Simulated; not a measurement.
In DFT-PBE with PAW potentials, BeTe in the zinc blende structure (F-43m) relaxes to a = 5.664 Å. Te has 4 nearest neighbours from 2.45 Å (tetrahedral); Be has 4 nearest neighbours from 2.45 Å (tetrahedral). Its formation energy from the elements is -363 meV/atom, with no fitted shifts.

It is gapped at this level: 2.03 eV (indirect). The valence maximum lies at Γ and the conduction minimum at X (3 equivalent valleys). The screened hybrid HSE06 puts the gap at 2.70 eV. Gap from PBE with spin–orbit coupling: 1.74 eV. The electron mass is 0.26, 0.26, 1.9 mₑ (principal values).

An equation-of-state fit gives a bulk modulus of 56.4 GPa. The relaxed-ion elastic constants in GPa are C11 = 96.5, C12 = 36.4, C44 = 49.4. The elastic constants imply a Debye temperature near 331 K. Perturbation theory gives ε∞ = 7.41. Letting the ions move raises it to ε0 = 8.57. Born charges are Te -1.36, Be +1.36 e. Without the LO–TO term the highest mode at Γ lies at 454 cm⁻¹. Bader charges are Te -1.47, Be +1.47 e.

Measured, for comparison: gap (eV) 2.80 [temperature not stated; as given in arXiv:1807.05623] against 2.03 (1.74 with spin–orbit coupling); HSE06 2.70; a (Å) 5.626 [temperature not stated; as given in Fabio Bernardini, Maria Peressi, Vincenzo Fiorentini, Physical review. B, Condensed matter (2000), arXiv:cond-mat/0007180] against 5.664; B₀ (GPa) 67.0 [room temperature; as given in arXiv:2303.01780] against 56.4. The calculation is for a static lattice.

The cell was relaxed with PBE under the symmetry of its start. The references are the lowest solids computed at this level, not always the standard phases. Spin–orbit coupling is left out wherever it is not named.

Potentials: the later of the program's two PAW sets.
